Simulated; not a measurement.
# BH₃Cl (doublet): PBE, revPBE, r2SCAN, PBE0 over a scan of the distance B1–H4 along a hydrogen transfer, cc-pVDZ, part 3 of 4

Gaussian basis; cc-pVDZ, all electrons in the functionals. The steps go on from the part before.

### Step 24. r2SCAN, 1.327 Å

Input file in.yaml:

```yaml
crystal:
  periodic: [false, false, false]
  atoms:
    - {symbol: B, position_ang: [-2.055629, 0.000000, 0.000000]}
    - {symbol: H, position_ang: [-2.652362, 1.033571, 0.000000]}
    - {symbol: H, position_ang: [-2.652362, -1.033571, 0.000000]}
    - {symbol: H, position_ang: [-0.728629, 0.000000, 0.000000]}
    - {symbol: Cl, position_ang: [0.798371, 0.000000, 0.000000]}
basis:
  gaussian: {orbitals: cc-pVDZ}
magnetization: {spin_polarized: true, initial_magnetization: 1}
hamiltonian: {xc: {name: r2SCAN}}
```

Run with:

```console
$ dft run in.yaml --threads 1 --pin off --events-out ev --progress --plain --max-ram 2393MiB
```

The program printed, shortened:

```text
Functional definition: r2SCAN
  name "r2SCAN"
  cite "Furness, Kaplan, Ning, Perdew & Sun, J. Phys. Chem. Lett. 11, 8208 (2020) doi:10.1021/acs.jpclett.0c02405"
  cite "Furness, Kaplan, Ning, Perdew & Sun, J. Phys. Chem. Lett. 11, 9248 (2020) doi:10.1021/acs.jpclett.0c03077"
  parent r2scan
[...]
592 factors; their error is unknown
[...]
mean field -13243.59898825 eV, -486.6932859844 hartree, gradient 3.2e-5 eV, S^2 0.754723; 0 other end points of the search recorded, 0 dependent functions left out
reference -13243.59899661 eV, -486.6932862915 hartree; 13, 12 occupied and 34, 35 virtual orbitals, 592 factors
Total energy: -13243.59899661 eV, -486.6932862915 hartree
```

Wall time 2.4 s (1 thread of Arm Neoverse V1, shared host).

From the report: ⟨S²⟩ of the determinant 0.755 (pure doublet: 0.75).

From 1.194 Å: -1.3 kcal/mol.

### Step 25. r2SCAN, 1.371 Å

Input file in.yaml:

```yaml
crystal:
  periodic: [false, false, false]
  atoms:
    - {symbol: B, position_ang: [-2.056528, 0.000000, 0.000000]}
    - {symbol: H, position_ang: [-2.653262, 1.033571, 0.000000]}
    - {symbol: H, position_ang: [-2.653262, -1.033571, 0.000000]}
    - {symbol: H, position_ang: [-0.685528, 0.000000, 0.000000]}
    - {symbol: Cl, position_ang: [0.797472, 0.000000, 0.000000]}
basis:
  gaussian: {orbitals: cc-pVDZ}
magnetization: {spin_polarized: true, initial_magnetization: 1}
hamiltonian: {xc: {name: r2SCAN}}
output: {forces: true}
```

Same command.

The program printed:

```text
Functional definition: r2SCAN
  name "r2SCAN"
  cite "Furness, Kaplan, Ning, Perdew & Sun, J. Phys. Chem. Lett. 11, 8208 (2020) doi:10.1021/acs.jpclett.0c02405"
  cite "Furness, Kaplan, Ning, Perdew & Sun, J. Phys. Chem. Lett. 11, 9248 (2020) doi:10.1021/acs.jpclett.0c03077"
  parent r2scan
  parameter k0 = 0.174
  parameter k1 = 0.065
  parameter a1 = 4.9479
  exchange = r2scan_x(k0 = k0, k1 = k1, a1 = a1)
  correlation = r2scan_c
592 factors; their error is unknown
mean field evaluation 1: about -13243.0910 eV, gradient 7.8e0 eV
mean field evaluation 2: about -13243.4006 eV, gradient 5.2e0 eV
mean field evaluation 4: about -13243.6113 eV, gradient 6.1e-1 eV
mean field evaluation 8: about -13243.5792 eV, gradient 8.4e-2 eV
mean field evaluation 16: about -13243.5792 eV, gradient 3.0e-5 eV
mean field -13243.57922137 eV, -486.6925595649 hartree, gradient 3.0e-5 eV, S^2 0.754842; 0 other end points of the search recorded, 0 dependent functions left out
the calculation of the forces begins
reference -13243.57922975 eV, -486.6925598730 hartree; 13, 12 occupied and 34, 35 virtual orbitals, 592 factors
Total energy: -13243.57922975 eV, -486.6925598730 hartree
Atom 0 at    -2.056528     0.000000     0.000000 Å, force    -0.884107    -0.000000     0.000000 eV/Å
Atom 1 at    -2.653262     1.033571     0.000000 Å, force     0.252697     0.402622    -0.000000 eV/Å
Atom 2 at    -2.653262    -1.033571     0.000000 Å, force     0.252697    -0.402622     0.000000 eV/Å
Atom 3 at    -0.685528     0.000000     0.000000 Å, force    -0.584173    -0.000000    -0.000000 eV/Å
Atom 4 at     0.797472     0.000000     0.000000 Å, force     0.962885    -0.000000     0.000000 eV/Å
Dipole moment:    -0.553057     0.000000    -0.000000 e Å
```

Run time: 2.8 s. Hardware: 1 thread of Arm Neoverse V1, shared host.

From the report: ⟨S²⟩ of the determinant 0.755 (pure doublet: 0.75).

From 1.194 Å: -0.8 kcal/mol.

### Step 26. r2SCAN, 1.415 Å

Input file in.yaml:

```yaml
crystal:
  periodic: [false, false, false]
  atoms:
    - {symbol: B, position_ang: [-2.057428, 0.000000, 0.000000]}
    - {symbol: H, position_ang: [-2.654162, 1.033571, 0.000000]}
    - {symbol: H, position_ang: [-2.654162, -1.033571, 0.000000]}
    - {symbol: H, position_ang: [-0.642428, 0.000000, 0.000000]}
    - {symbol: Cl, position_ang: [0.796572, 0.000000, 0.000000]}
basis:
  gaussian: {orbitals: cc-pVDZ}
magnetization: {spin_polarized: true, initial_magnetization: 1}
hamiltonian: {xc: {name: r2SCAN}}
output: {forces: true}
```

Launched as before.

The program printed:

```text
Functional definition: r2SCAN
  name "r2SCAN"
  cite "Furness, Kaplan, Ning, Perdew & Sun, J. Phys. Chem. Lett. 11, 8208 (2020) doi:10.1021/acs.jpclett.0c02405"
  cite "Furness, Kaplan, Ning, Perdew & Sun, J. Phys. Chem. Lett. 11, 9248 (2020) doi:10.1021/acs.jpclett.0c03077"
  parent r2scan
  parameter k0 = 0.174
  parameter k1 = 0.065
  parameter a1 = 4.9479
  exchange = r2scan_x(k0 = k0, k1 = k1, a1 = a1)
  correlation = r2scan_c
592 factors; their error is unknown
mean field evaluation 1: about -13243.0723 eV, gradient 7.7e0 eV
mean field evaluation 2: about -13243.4101 eV, gradient 4.7e0 eV
mean field evaluation 4: about -13243.5800 eV, gradient 6.7e-1 eV
mean field evaluation 8: about -13243.5480 eV, gradient 8.7e-2 eV
mean field evaluation 16: about -13243.5481 eV, gradient 3.1e-5 eV
mean field -13243.54805767 eV, -486.6914143202 hartree, gradient 3.1e-5 eV, S^2 0.754896; 0 other end points of the search recorded, 0 dependent functions left out
the calculation of the forces begins
reference -13243.54806609 eV, -486.6914146293 hartree; 13, 12 occupied and 34, 35 virtual orbitals, 592 factors
Total energy: -13243.54806609 eV, -486.6914146293 hartree
Atom 0 at    -2.057428     0.000000     0.000000 Å, force    -0.880470     0.000000    -0.000000 eV/Å
Atom 1 at    -2.654162     1.033571     0.000000 Å, force     0.257542     0.412853     0.000000 eV/Å
Atom 2 at    -2.654162    -1.033571     0.000000 Å, force     0.257542    -0.412853     0.000000 eV/Å
Atom 3 at    -0.642428     0.000000     0.000000 Å, force    -0.833949    -0.000000     0.000000 eV/Å
Atom 4 at     0.796572     0.000000     0.000000 Å, force     1.199335    -0.000000    -0.000000 eV/Å
Dipole moment:    -0.550964    -0.000000    -0.000000 e Å
```

It took 2.8 s on 1 thread of Arm Neoverse V1, shared host.

From the report: ⟨S²⟩ of the determinant 0.755 (pure doublet: 0.75).

From 1.194 Å: -0.1 kcal/mol.

### Step 27. r2SCAN, 1.460 Å

Input file in.yaml:

```yaml
crystal:
  periodic: [false, false, false]
  atoms:
    - {symbol: B, position_ang: [-2.058349, 0.000000, 0.000000]}
    - {symbol: H, position_ang: [-2.655082, 1.033571, 0.000000]}
    - {symbol: H, position_ang: [-2.655082, -1.033571, 0.000000]}
    - {symbol: H, position_ang: [-0.598349, 0.000000, 0.000000]}
    - {symbol: Cl, position_ang: [0.795651, 0.000000, 0.000000]}
basis:
  gaussian: {orbitals: cc-pVDZ}
magnetization: {spin_polarized: true, initial_magnetization: 1}
hamiltonian: {xc: {name: r2SCAN}}
```

Same command.

The program printed, shortened:

```text
Functional definition: r2SCAN
  name "r2SCAN"
  cite "Furness, Kaplan, Ning, Perdew & Sun, J. Phys. Chem. Lett. 11, 8208 (2020) doi:10.1021/acs.jpclett.0c02405"
  cite "Furness, Kaplan, Ning, Perdew & Sun, J. Phys. Chem. Lett. 11, 9248 (2020) doi:10.1021/acs.jpclett.0c03077"
  parent r2scan
[...]
592 factors; their error is unknown
[...]
mean field -13243.50393650 eV, -486.6897928970 hartree, gradient 3.4e-5 eV, S^2 0.754864; 0 other end points of the search recorded, 0 dependent functions left out
reference -13243.50394494 eV, -486.6897932072 hartree; 13, 12 occupied and 34, 35 virtual orbitals, 592 factors
Total energy: -13243.50394494 eV, -486.6897932072 hartree
```

It took 2.7 s on 1 thread of Arm Neoverse V1, shared host.

From the report: ⟨S²⟩ of the determinant 0.755 (pure doublet: 0.75).

From 1.194 Å: +0.9 kcal/mol.

### Step 28. r2SCAN, 1.504 Å

Input file in.yaml:

```yaml
crystal:
  periodic: [false, false, false]
  atoms:
    - {symbol: B, position_ang: [-2.059248, 0.000000, 0.000000]}
    - {symbol: H, position_ang: [-2.655982, 1.033571, 0.000000]}
    - {symbol: H, position_ang: [-2.655982, -1.033571, 0.000000]}
    - {symbol: H, position_ang: [-0.555248, 0.000000, 0.000000]}
    - {symbol: Cl, position_ang: [0.794752, 0.000000, 0.000000]}
basis:
  gaussian: {orbitals: cc-pVDZ}
magnetization: {spin_polarized: true, initial_magnetization: 1}
hamiltonian: {xc: {name: r2SCAN}}
```

Launched as before.

The program printed, shortened:

```text
Functional definition: r2SCAN
  name "r2SCAN"
  cite "Furness, Kaplan, Ning, Perdew & Sun, J. Phys. Chem. Lett. 11, 8208 (2020) doi:10.1021/acs.jpclett.0c02405"
  cite "Furness, Kaplan, Ning, Perdew & Sun, J. Phys. Chem. Lett. 11, 9248 (2020) doi:10.1021/acs.jpclett.0c03077"
  parent r2scan
[...]
592 factors; their error is unknown
[...]
mean field -13243.44447372 eV, -486.6876076800 hartree, gradient 3.1e-5 eV, S^2 0.754744; 0 other end points of the search recorded, 0 dependent functions left out
reference -13243.44448219 eV, -486.6876079914 hartree; 13, 12 occupied and 34, 35 virtual orbitals, 592 factors
Total energy: -13243.44448219 eV, -486.6876079914 hartree
```

Run time: 2.7 s. Hardware: 1 thread of Arm Neoverse V1, shared host.

From the report: ⟨S²⟩ of the determinant 0.755 (pure doublet: 0.75).

From 1.194 Å: +2.3 kcal/mol.

### Step 29. PBE0, 1.110 Å

Input file in.yaml:

```yaml
crystal:
  periodic: [false, false, false]
  atoms:
    - {symbol: B, position_ang: [-2.051191, 0.000000, 0.000000]}
    - {symbol: H, position_ang: [-2.647924, 1.033571, 0.000000]}
    - {symbol: H, position_ang: [-2.647924, -1.033571, 0.000000]}
    - {symbol: H, position_ang: [-0.941191, 0.000000, 0.000000]}
    - {symbol: Cl, position_ang: [0.802809, 0.000000, 0.000000]}
basis:
  gaussian: {orbitals: cc-pVDZ}
magnetization: {spin_polarized: true, initial_magnetization: 1}
hamiltonian: {xc: {name: PBE0}}
output: {forces: true, orbitals: {seedname: orbitals}}
```

The command is unchanged.

The program printed:

```text
Functional definition: PBE0
  name "PBE0"
  cite "Adamo & Barone, J. Chem. Phys. 110, 6158 (1999) doi:10.1063/1.478522"
  cite "Perdew, Burke & Ernzerhof, Phys. Rev. Lett. 77, 3865 (1996) doi:10.1103/PhysRevLett.77.3865"
  parent pbe
  parameter a = 0.25
  parameter kappa = 0.804
  parameter beta = 0.06672455060314922
  exchange = (1 - a)*pbe_x(kappa = kappa, mu = beta*pi^2/3) + a*exact_x
  correlation = pbe_c(beta = beta)
457 factors; integrals over basis functions are off by at most 1.1e-3 eV
mean field evaluation 1: about -13239.0109 eV, gradient 7.1e0 eV
mean field evaluation 2: about -13239.2912 eV, gradient 4.0e0 eV
mean field evaluation 4: about -13239.4147 eV, gradient 3.2e-1 eV
mean field evaluation 8: about -13239.4943 eV, gradient 1.3e-2 eV
mean field evaluation 16: about -13239.4943 eV, gradient 1.4e-5 eV
mean field -13239.49431325 eV, -486.5424419605 hartree, gradient 1.4e-5 eV, S^2 0.753443; 1 other end points of the search recorded, 0 dependent functions left out
the calculation of the forces begins
reference -13239.49433378 eV, -486.5424427150 hartree; 13, 12 occupied and 34, 35 virtual orbitals, 457 factors
Total energy: -13239.49433378 eV, -486.5424427150 hartree
Atom 0 at    -2.051191     0.000000     0.000000 Å, force    -4.315339    -0.000000    -0.000000 eV/Å
Atom 1 at    -2.647924     1.033571     0.000000 Å, force     0.075706     0.312411     0.000000 eV/Å
Atom 2 at    -2.647924    -1.033571     0.000000 Å, force     0.075706    -0.312411     0.000000 eV/Å
Atom 3 at    -0.941191     0.000000     0.000000 Å, force     3.617823     0.000000    -0.000000 eV/Å
Atom 4 at     0.802809     0.000000     0.000000 Å, force     0.546104    -0.000000    -0.000000 eV/Å
Dipole moment:    -0.381808    -0.000000     0.000000 e Å
```

Run time: 1.8 s. Hardware: 1 thread of Arm Neoverse V1, shared host.

From the report: ⟨S²⟩ of the determinant 0.753 (pure doublet: 0.75).

### Step 30. PBE0, 1.194 Å

Input file in.yaml:

```yaml
crystal:
  periodic: [false, false, false]
  atoms:
    - {symbol: B, position_ang: [-2.052898, 0.000000, 0.000000]}
    - {symbol: H, position_ang: [-2.649631, 1.033571, 0.000000]}
    - {symbol: H, position_ang: [-2.649631, -1.033571, 0.000000]}
    - {symbol: H, position_ang: [-0.859433, 0.000000, 0.000000]}
    - {symbol: Cl, position_ang: [0.801102, 0.000000, 0.000000]}
basis:
  gaussian: {orbitals: cc-pVDZ}
magnetization: {spin_polarized: true, initial_magnetization: 1}
hamiltonian: {xc: {name: PBE0}}
output: {orbitals: {seedname: orbitals}}
```

The command is unchanged.

The program printed, shortened:

```text
Functional definition: PBE0
  name "PBE0"
  cite "Adamo & Barone, J. Chem. Phys. 110, 6158 (1999) doi:10.1063/1.478522"
  cite "Perdew, Burke & Ernzerhof, Phys. Rev. Lett. 77, 3865 (1996) doi:10.1103/PhysRevLett.77.3865"
  parent pbe
[...]
457 factors; integrals over basis functions are off by at most 1.2e-3 eV
[...]
mean field -13239.69452548 eV, -486.5497996240 hartree, gradient 8.5e-5 eV, S^2 0.754033; 1 other end points of the search recorded, 0 dependent functions left out
reference -13239.69454605 eV, -486.5498003802 hartree; 13, 12 occupied and 34, 35 virtual orbitals, 457 factors
Total energy: -13239.69454605 eV, -486.5498003802 hartree
```

It took 1.4 s on 1 thread of Arm Neoverse V1, shared host.

From the report: ⟨S²⟩ of the determinant 0.754 (pure doublet: 0.75).

The fields below are evaluated on a grid from the run's orbitals.

Frontier orbitals at PBE0/cc-pVDZ (alpha spin), with the share of their density that lies nearest to each atom:

| orbital | energy (eV) | lies on |
| --- | --- | --- |
| HOMO | -8.27 | Cl5 55 %; B1 19 %; H4 16 % |
| LUMO | -2.79 | B1 59 %; H2, H3 about 14 % each; H4 11 % |

ELF in a plane through or near 5 of the atoms.

Ten even steps from '0' (0.00) to '9' (1.00):
```
0000000000000000000000000000
0000000000000000000000000000
0000000000000000000000000000
0000000024662000000000000000
0000000179997300000111000000
0000001699999600003454210000
0000002799999710015776420000
0000002799999744127888641000
0000000379985589437557752000
0000000146746299645253762000
0000000146746299645253762000
0000000379985589437557752000
0000002799999744127888641000
0000002799999710015776420000
0000001699999600003454210000
0000000179997300000111000000
0000000024662000000000000000
0000000000000000000000000000
0000000000000000000000000000
0000000000000000000000000000
```
The map spans 9.8 Å across and 7.3 Å up, centred on the molecule. Atoms in the plane (x, y in Å): B1 (-0.6, 0.0), H2 (-1.2, 1.0), H3 (-1.2, -1.0), H4 (0.6, 0.0), Cl5 (2.3, 0.0).

On the surface of density 0.002 e/bohr³ the electrostatic potential runs from -0.76 V near Cl5 to 2.48 V near B1.

The spin density lies nearest to Cl5 62 %; B1 18 %; H4 13 %.

### Step 31. PBE0, 1.238 Å

Input file in.yaml:

```yaml
crystal:
  periodic: [false, false, false]
  atoms:
    - {symbol: B, position_ang: [-2.053809, 0.000000, 0.000000]}
    - {symbol: H, position_ang: [-2.650542, 1.033571, 0.000000]}
    - {symbol: H, position_ang: [-2.650542, -1.033571, 0.000000]}
    - {symbol: H, position_ang: [-0.815809, 0.000000, 0.000000]}
    - {symbol: Cl, position_ang: [0.800191, 0.000000, 0.000000]}
basis:
  gaussian: {orbitals: cc-pVDZ}
magnetization: {spin_polarized: true, initial_magnetization: 1}
hamiltonian: {xc: {name: PBE0}}
output: {orbitals: {seedname: orbitals}}
```

The command is unchanged.

The program printed, shortened:

```text
Functional definition: PBE0
  name "PBE0"
  cite "Adamo & Barone, J. Chem. Phys. 110, 6158 (1999) doi:10.1063/1.478522"
  cite "Perdew, Burke & Ernzerhof, Phys. Rev. Lett. 77, 3865 (1996) doi:10.1103/PhysRevLett.77.3865"
  parent pbe
[...]
457 factors; integrals over basis functions are off by at most 1.2e-3 eV
[...]
mean field -13239.73722158 eV, -486.5513686767 hartree, gradient 1.3e-5 eV, S^2 0.754380; 0 other end points of the search recorded, 0 dependent functions left out
reference -13239.73724221 eV, -486.5513694350 hartree; 13, 12 occupied and 34, 35 virtual orbitals, 457 factors
Total energy: -13239.73724221 eV, -486.5513694350 hartree
```

Wall time 1.4 s (1 thread of Arm Neoverse V1, shared host).

From the report: ⟨S²⟩ of the determinant 0.754 (pure doublet: 0.75).

From 1.194 Å: -1.0 kcal/mol.

[end of part 3 of 4]
